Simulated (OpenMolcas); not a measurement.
# C3H3N (acrylonitrile): HF/aug-pcseg-1

What is the vertical ionisation energy of C3H3N (acrylonitrile) at HF/aug-pcseg-1? 

Program for the calculation: OpenMolcas 26.06.

9 further runs of the same task are left out: 9 set aside as unsound or not needed.

**What was measured.**

From NIST CCCBDB, for the gas: dipole moment 3.87 D.

The results are compared with them further down.

## Step 1: The molecule

C3H3N: 7 atoms, total charge 0, spin state singlet. As SMILES, `C=CC#N`. The shape is that of a PBE0-D4/def2-TZVP optimisation.

Bond lengths: C1–C2 1.329 Å, C2–C3 1.423 Å, C3–N4 1.152 Å, C1–H5 1.083 Å, C1–H6 1.083 Å, C2–H7 1.085 Å. Angles: C1–C2–C3 122.7°, C2–C3–N4 178.9°, C1–C2–H7 121.5°, C3–C2–H7 115.8°, C2–C1–H5 121.6°, C2–C1–H6 120.6°, H5–C1–H6 117.9°.

## Step 2: The energy at HF/aug-pcseg-1

The input, job.input:

```
* C3H3N Hartree-Fock
>>> EXPORT MOLCAS_PRINT=2

&gateway
  baslib
  $CurrDir
  coord
  7
  angstrom
  C       -0.540840       0.829550      -0.350560
  C        0.371580       0.105220       0.289410
  C        0.413320      -1.315880       0.218830
  N        0.465120      -2.465750       0.175380
  H       -1.304630       0.366690      -0.963300
  H       -0.540500       1.909410      -0.272510
  H        1.135950       0.570750       0.902750
  basis
  aug-pcseg-1
  group
  NoSym

&seward

&scf
  thresholds
  1e-06 0.001 0.001 0.01
  prorbitals
  1 1
```

The basis set aug-pcseg-1 is read from a file made from the Basis Set Exchange's data (not shown).

The run is started by

```console
$ export MOLCAS_MEM=1860
$ pymolcas job.input > job.log
```

The program printed (excerpt; [...] marks lines left out):

```text
--- Start Module: gateway ---
[...]
--- Stop Module: gateway /rc=_RC_ALL_IS_WELL_ ---
--- Start Module: seward ---
[...]
      Basis functions          119
--- Stop Module: seward /rc=_RC_ALL_IS_WELL_ ---
[...]
--- Start Module: scf ---
[...]
       Convergence after  10 Iterations
[...]
::    Total SCF energy                               -169.7303310685
[...]
      Total spin, S                                     0.0000000000
[...]
      Total electronic charge=   28.000000
      Total            charge=   -0.000000
[...]
      Dipole Moment (debye):
      Origin of the operator (angstrom)=    0.1646   -0.6833    0.0757
                   X= -5.8895E-01               Y=  4.3356E+00               Z= -1.3473E-01           Total=  4.3775E+00
      Quadrupole Moment (debye*angstrom):
[...]
--- Stop Module: scf /rc=_RC_ALL_IS_WELL_ ---
[...]
```

It took 11 s on 1 thread of Arm Neoverse V2, shared host; peak memory 0.75 GiB.

## Step 3: The doublet cation

The input, job.inp:

```
&GATEWAY
BasLib
$CurrDir
Coord
7
angstrom
C       -0.540840       0.829550      -0.350560
C        0.371580       0.105220       0.289410
C        0.413320      -1.315880       0.218830
N        0.465120      -2.465750       0.175380
H       -1.304630       0.366690      -0.963300
H       -0.540500       1.909410      -0.272510
H        1.135950       0.570750       0.902750
Basis
aug-pcseg-1
Group
NoSym
&SEWARD
&SCF
UHF
Charge
1
Spin
2
Thresholds
1e-06 0.001 0.001 0.01
PrOrbitals
1 1
```

The basis set aug-pcseg-1 is read from a file made from the Basis Set Exchange's data (not shown).

The run is started by

```console
$ export MOLCAS_MEM=1860
$ pymolcas job.inp > job.log
```

The program printed (excerpt; [...] marks lines left out):

```text
--- Start Module: gateway ---
[...]
--- Stop Module: gateway /rc=_RC_ALL_IS_WELL_ ---
--- Start Module: seward ---
[...]
      Basis functions          119
--- Stop Module: seward /rc=_RC_ALL_IS_WELL_ ---
[...]
--- Start Module: scf ---
[...]
       Convergence after  22 Iterations
[...]
::    Total SCF energy                               -169.3790963276
[...]
      Total spin, S                                     0.5859049765
[...]
      Total electronic charge=   27.000000
      Total            charge=    1.000000
[...]
      Dipole Moment (debye):
      Origin of the operator (angstrom)=    0.1646   -0.6833    0.0757
                   X= -1.1766E+00               Y=  6.1254E+00               Z= -4.5171E-01           Total=  6.2538E+00
      Center of Charge (angstrom)
[...]
--- Stop Module: scf /rc=_RC_ALL_IS_WELL_ ---
[...]
```

Wall time 21 s (1 thread of Arm Neoverse V2, shared host); peak memory 0.75 GiB.

## Step 4: What came out

Level: HF/aug-pcseg-1.

| quantity | value |
| --- | --- |
| singlet C3H3N: total energy | -169.73033 Eh |
| singlet C3H3N: dipole moment | 4.38 D |
| singlet C3H3N: HOMO energy | -10.89 eV |
| singlet C3H3N: LUMO energy | 0.64 eV |
| singlet C3H3N: HOMO–LUMO gap | 11.52 eV |
| doublet cation: total energy | -169.37910 Eh |
| doublet cation: HOMO energy (highest over α and β) | -19.42 eV |
| doublet cation: LUMO energy (lowest over α and β) | -8.40 eV |
| doublet cation: ⟨S²⟩ | 0.929 |
| vertical ionisation energy (to the doublet cation) | 9.558 eV |

What this shows: The vertical ionisation energy comes to 9.56 eV (922 kJ/mol). −ε(HOMO) before ionisation, 10.89 eV, is 1.33 eV above this ionisation energy. Mulliken charges (singlet C3H3N) run from -0.94 on N4 to +0.67 on C3; in a basis this large or diffuse they mean little. At HF/aug-pcseg-1: The measured dipole moment is 3.87 D (NIST CCCBDB); the computed value is 0.51 D (13 %) too high. ⟨S²⟩ (doublet cation) is 0.93 where a pure doublet has 0.75: the reference is spin-contaminated. Mulliken charges (doublet cation) run from -0.67 on N4 to +0.67 on C3; in a basis this large or diffuse they mean little.
